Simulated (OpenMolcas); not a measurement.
# HF/cc-pVTZ run of P2 (diphosphorus)

Wanted: an optimisation with harmonic vibrations of P2 (diphosphorus). 

Program for the calculation: OpenMolcas 26.06.

**Measured values to compare with.**

Huber and Herzberg, Constants of Diatomic Molecules quotes, for the gas: harmonic wavenumber 780.77 cm⁻¹.

The results are compared with them further down.

## 1. The structure to begin with

P2 has 2 atoms, charge 0, and is taken as a singlet. As SMILES, `P#P`. Geometry: the measured bond length. The run starts from this shape.

Bond lengths: P1–P2 1.893 Å.

## 2. An optimisation with harmonic vibrations at HF/cc-pVTZ

Contents of coord.xyz:

```xyz
2

P      0.000000     0.000000     0.000000
P      0.000000     0.000000     1.893400
```

Contents of job.input:

```
* P2 Hartree-Fock
&GATEWAY
BasLib
$CurrDir
Coord
coord.xyz
Basis
cc-pVTZ
Group
NoSym
>>> EXPORT MOLCAS_MAXITER=50
>>> Do While
&SEWARD
&SCF
PrOrbitals
0
&SLAPAF
>>> EndDo
>>> COPY $Project.Opt.xyz $CurrDir/final.xyz
>>> COPY $Project.slapaf.h5 $CurrDir/final.slapaf.h5
&MCKINLEY
&MCLR
Thermochemistry
2
1.0
298.15
End of PT
```

The basis set cc-pVTZ is read from a file made from the Basis Set Exchange's data (not shown).

Command:

```console
$ export MOLCAS_MEM=1860
$ pymolcas job.input > job.log
```

The program printed:

```text
--- Start Module: gateway ---

                                              &GATEWAY

                       available to each process: 1.9 GB of memory, 1 thread

 Basis Set     1 Label: P.CC-PVTZ
 Basis set is read from library:.
 basistype.tbl is not found

++    Symmetry information:
      ---------------------

                    Character Table for C1

                             E
                    a        1  x, y, xy, Rz, z, xz, Ry, yz, Rx, I
--

++    Basis set information:
      ----------------------

      Basis set label: P.CC-PVTZ.........

      Electronic valence basis set:
      ------------------
      Associated Effective Charge  15.000000 au
      Associated Actual Charge     15.000000 au
      Nuclear Model: Point charge

      Shell  nPrim  nBasis  Cartesian Spherical Contaminant
         s      15       5        X
         p       9       4        X
         d       2       2                 X
         f       1       1                 X
--

++    Molecular structure info:
      -------------------------

                    ************************************************
                    **** Cartesian Coordinates / bohr, angstrom ****
                    ************************************************

     Center  Label                x              y              z                     x              y              z
        1      P1               0.000000       0.000000       0.000000              0.000000       0.000000       0.000000
        2      P2               0.000000       0.000000       3.578007              0.000000       0.000000       1.893400
--

            Nuclear Potential Energy             62.88416202 au

--- Stop Module: gateway /rc=_RC_ALL_IS_WELL_ ---

>>> EXPORT MOLCAS_MAXITER = 50

--- Start Module: seward ---

                                              &SEWARD

                       available to each process: 1.9 GB of memory, 1 thread

               SEWARD will generate:
                  Multipole Moment integrals up to order  2
                  Kinetic Energy integrals
                  Nuclear Attraction integrals (point charge)
                  One-Electron Hamiltonian integrals
                  Velocity integrals
                  Orbital angular momentum around (  0.0000   0.0000   1.7890 )
                  Velocity quadrupole around (  0.0000   0.0000   1.7890 )
                  Two-Electron Repulsion integrals

                   Integrals are discarded if absolute value <: 1.00E-14
                   Integral cutoff threshold is set to       <: 1.00E-16

            Nuclear Potential Energy             62.88416202 au

      Basis set specifications :
      Symmetry species         a
      Basis functions           68

--- Stop Module: seward /rc=_RC_ALL_IS_WELL_ ---
--- Module seward spent 1 second ---

--- Start Module: scf ---

                                                &SCF

                       available to each process: 1.9 GB of memory, 1 thread

++    Input section:
      --------------

      Header of the integral files:

      Cartesian coordinates in angstrom:
      -----------------------------------------------------
      No.  Label        X            Y            Z
      -----------------------------------------------------
       1   P1         0.00000000   0.00000000   0.00000000
       2   P2         0.00000000   0.00000000   1.89340000
      -----------------------------------------------------
      Nuclear repulsion energy =   62.88416202
--

++    Orbital specifications:
      -----------------------

      Symmetry species               1
                                     a
      Frozen orbitals                0
      Occupied orbitals             15
      Secondary orbitals            53
      Deleted orbitals               0
      Total number of orbitals      68
      Number of basis functions     68
--

      Molecular charge                           0.000

++    Optimization specifications:
      ----------------------------

      SCF Algorithm: Conventional
      Minimized density differences are used
      Number of density matrices in core                 5
      Maximum number of NDDO SCF iterations            400
      Maximum number of HF SCF iterations              400
      Threshold for SCF energy change             1.00E-09
      Threshold for density matrix                1.00E-04
      Threshold for Fock matrix                   1.50E-04
      Threshold for linear dependence             1.00E-09
      Threshold at which DIIS is turned on        1.50E-01
      Maximum depth in the DIIS procedure                5
      Maximum depth in the BFGS Hessian update          30
      Threshold at which QNR/C2DIIS is turned on  7.50E-02
      Threshold for Norm(delta) (QNR/C2DIIS)      1.00E-03
      All orbitals punched on: SCFORB
--

      Input vectors read from INPORB
      Orbital file label: *Guess orbitals

++ Convergence information
                                   SCF        iterations: Energy and convergence statistics

[... 16 lines left out ...]
 *                                             SCF/KS-DFT Program, Final results                                             *
[... 37 lines left out ...]
      Dipole Moment (debye):
[... 75 lines left out ...]
 Convergence criterion on gradient/para.<=: 3.0E-04
[... 1 line left out ...]
 Convergence criterion on energy change <=: 0.0E+00
[... 34 lines left out ...]
Iter      Energy       Change     Norm      Max    Element    Max     Element     Final Energy Update Update   Index
[... 11 lines left out ...]
 Convergence not reached yet!
[... 70 lines left out ...]
       +  Value      Threshold Converged? +  Value      Threshold Converged? +
[... 56 lines left out ...]
Iter      Energy       Change     Norm      Max    Element    Max     Element     Final Energy Update Update   Index
[... 13 lines left out ...]
 Geometry is converged in   3 iterations to a Minimum Structure
[... 10 lines left out ...]
  NOTE: on convergence the final predicted structure will be printed here.
[... 10 lines left out ...]
 * Nuclear coordinates of the final structure / angstrom *
[... 102 lines left out ...]
++ Convergence information
[... 7 lines left out ...]
       Convergence after   2 Iterations
[... 4 lines left out ...]
 *                                                       Final Results                                                       *
[... 53 lines left out ...]
>>> COPY job.Opt.xyz final.xyz
[... 32 lines left out ...]
     SCF energy =                  -681.4907812037
[... 39 lines left out ...]
      Perturbation no:    1 converged in    5 steps.
[... 18 lines left out ...]
      Perturbation no:    3 converged in    6 steps.
[... 17 lines left out ...]
      Perturbation no:    5 converged in    5 steps.
[... 18 lines left out ...]
      Perturbation no:    7 converged in    5 steps.
[... 18 lines left out ...]
      Perturbation no:    9 converged in    6 steps.
[... 126 lines left out ...]
 Thermal contributions to INTERNAL ENERGY:
[... 55 lines left out ...]
 Thermal contributions to INTERNAL ENERGY:
[... 55 lines left out ...]
 Thermal contributions to INTERNAL ENERGY:
[... 86 lines left out ...]
     SCF energy =                  -681.4907812037
[... 39 lines left out ...]
      Perturbation no:    1 converged in    5 steps.
[... 18 lines left out ...]
      Perturbation no:    3 converged in    6 steps.
[... 17 lines left out ...]
      Perturbation no:    5 converged in    5 steps.
[... 1 line left out ...]
 Process perturbation number                     6
        Iteration         Delta     Res(kappa) Res(CI)
            1          0.0003298   1.3177071   0.0000000   0.0000000   0.0908024
            2          0.0000031   0.1113237   0.0000000   0.0000000   0.0008504
            3          0.0000001   0.0170923   0.0000000   0.0000000   0.0000360
            4          0.0000000   0.0051515   0.0000000   0.0000000   0.0000024
            5          0.0000000   0.0008681   0.0000000   0.0000000   0.0000001
            6          0.0000000   0.0001574   0.0000000   0.0000000   0.0000000
      Perturbation no:    6 converged in    6 steps.

 Process perturbation number                     7
        Iteration         Delta     Res(kappa) Res(CI)
            1          0.0350010   2.8261940   0.0000000   0.0000000   1.5393968
            2          0.0002392   0.2543079   0.0000000   0.0000000   0.0105213
            3          0.0000071   0.0362033   0.0000000   0.0000000   0.0003138
            4          0.0000000   0.0034992   0.0000000   0.0000000   0.0000015
            5          0.0000000   0.0002624   0.0000000   0.0000000   0.0000000
      Perturbation no:    7 converged in    5 steps.

 Process perturbation number                     8
        Iteration         Delta     Res(kappa) Res(CI)
            1          0.0350010   2.8261940   0.0000000   0.0000000   1.5393968
            2          0.0002392   0.2543079   0.0000000   0.0000000   0.0105213
            3          0.0000071   0.0362033   0.0000000   0.0000000   0.0003138
            4          0.0000000   0.0034992   0.0000000   0.0000000   0.0000015
            5          0.0000000   0.0002624   0.0000000   0.0000000   0.0000000
      Perturbation no:    8 converged in    5 steps.

 Process perturbation number                     9
        Iteration         Delta     Res(kappa) Res(CI)
            1          0.0985396   6.1621863   0.0000000   0.0000000  10.2173606
            2          0.0031203   1.3952014   0.0000000   0.0000000   0.3235397
            3          0.0001226   0.3135810   0.0000000   0.0000000   0.0127168
            4          0.0000072   0.0916833   0.0000000   0.0000000   0.0007483
            5          0.0000000   0.0079041   0.0000000   0.0000000   0.0000040
            6          0.0000000   0.0005470   0.0000000   0.0000000   0.0000000
      Perturbation no:    9 converged in    6 steps.

      ************************************
      * Harmonic frequencies in cm-1     *
      * Intensities in km/mole           *
      * No correction due to curvilinear *
      * representations has been done    *
      ************************************

    Symmetry a
   ==============

                        1         2         3         4         5         6

     Frequency:        i0.00     i0.00     i0.00      2.62      2.62    911.38

     Intensity:    6.752E-26 4.911E-26 4.404E-26 7.449E-24 4.069E-24 3.330E-23
[... 7 lines of this table left out ...]
     P2         z    0.70711  -0.00000  -0.00000  -0.00000   0.00000  -0.70711

++ Principal components of the normal modes
   ----------------------------------------

   (Only contributions larger than 0.50 times the maximum are printed)

      Mode      1
        Frequency:           i0.00 cm-1
      ---------------------------------
        Tz                       1.0000
      ---------------------------------

      Mode      2
        Frequency:           i0.00 cm-1
      ---------------------------------
        Ty                      -1.0000
      ---------------------------------

      Mode      3
        Frequency:           i0.00 cm-1
      ---------------------------------
        Tx                      -1.0000
      ---------------------------------

      Mode      4
        Frequency:            2.62 cm-1
      ---------------------------------
        Rzx                      1.0000
      ---------------------------------

      Mode      5
        Frequency:            2.62 cm-1
      ---------------------------------
        Ryz                      1.0000
      ---------------------------------

      Mode      6
        Frequency:          911.38 cm-1
      ---------------------------------
        Bond P2 P1              -1.0000
      ---------------------------------
--

++ Thermochemistry

 *********************
 *                   *
 *  THERMOCHEMISTRY  *
 *                   *
 *********************

 Mass-centered Coordinates (angstrom):
 ********************************************************
 Label        X           Y           Z          Mass
 --------------------------------------------------------
 P1         0.000000    0.000000   -0.928532     30.97376
 P2         0.000000    0.000000    0.928532     30.97376
 --------------------------------------------------------
 Molecular mass:   61.947524
 Rotational Constants (cm-1):    0.3156    0.3156
 Rotational Constants (GHz) :    9.4624    9.4624
 Rotational temperatures (K):    0.4541    0.4541
 Rotational Symmetry factor:  2
 Vibrational temperature (K):
   1311.28
 Number of trans. and rot. degrees of freedom:  5
 ZPVE                 1.303 kcal/mol      0.002076 au.
 ZPVE corrected energy                 -681.488705 au.

 *****************************************************
 Temperature =   298.15 kelvin, Pressure =   1.00 atm
 -----------------------------------------------------
 Molecular Partition Function and Molar Entropy:
                        q/V (M**-3)    S(kcal/mol*K)
 Electronic            1.000000E+00        0.000
 Translational         1.491724E+28       38.291
 Rotational            3.282712E+02       13.501
 Vibrational           1.122924E-01        0.133
 TOTAL                 5.498846E+29       51.925

 Thermal contributions to INTERNAL ENERGY:
 Electronic           0.000 kcal/mol      0.000000 au.
 Translational        0.889 kcal/mol      0.001416 au.
 Rotational           0.592 kcal/mol      0.000944 au.
 Vibrational          1.335 kcal/mol      0.002128 au.
 TOTAL                2.817 kcal/mol      0.004488 au.

 Thermal contributions to
 ENTHALPY             3.409 kcal/mol      0.005433 au.
 GIBBS FREE ENERGY  -12.072 kcal/mol     -0.019238 au.

 Sum of energy and thermal contributions
 INTERNAL ENERGY                       -681.486293 au.
 ENTHALPY                              -681.485349 au.
 GIBBS FREE ENERGY                     -681.510020 au.
 -----------------------------------------------------
--

 ************************************
 *       Polarizabilities           *
 ************************************

       29.2831687961845368
        0.0000000000000017     29.2831687961847322
       -0.0000000000000024      0.0000000000000029     65.5064376672899300

++    Isotopic shifts:
      ----------------

 ****************************************
 * Isotope shifted frequencies in cm-1  *
 ****************************************

  Single substitutions:
  -----------------------

  Full substitutions:
  -----------------------

--

      The response parameters are written to the file RESP.
--- Stop Module: mclr /rc=_RC_ALL_IS_WELL_ ---

.##################.
.# Happy landing! #.
.##################.

    Timing: Wall=20.06 User=16.88 System=2.88
```

Run time: 20 s. Hardware: 1 thread of Intel Xeon Platinum 8259CL at 2.50GHz (Skylake/Cascade Lake), shared host; peak memory 0.42 GiB.

## 3. Outcome

At HF/cc-pVTZ:

| quantity | value |
| --- | --- |
| total energy | -681.49078 Eh |
| dipole moment | 0.00 D |
| HOMO energy | -10.21 eV |
| LUMO energy | 0.80 eV |
| HOMO–LUMO gap | 11.01 eV |
| harmonic wavenumber | 911 cm⁻¹ |
| zero-point energy | 5.5 kJ/mol |
| ideal-gas entropy at 298.15 K and 1 atm (symmetry number 2 as used) | 51.9 cal/(mol K) |

At the final geometry: Bond lengths: P1–P2 1.857 Å. The one mode is real, so the shape is a minimum at this level. The measured harmonic wavenumber is 781 cm⁻¹ (Huber and Herzberg, Constants of Diatomic Molecules); the computed value is 131 cm⁻¹ (17 %) too high.
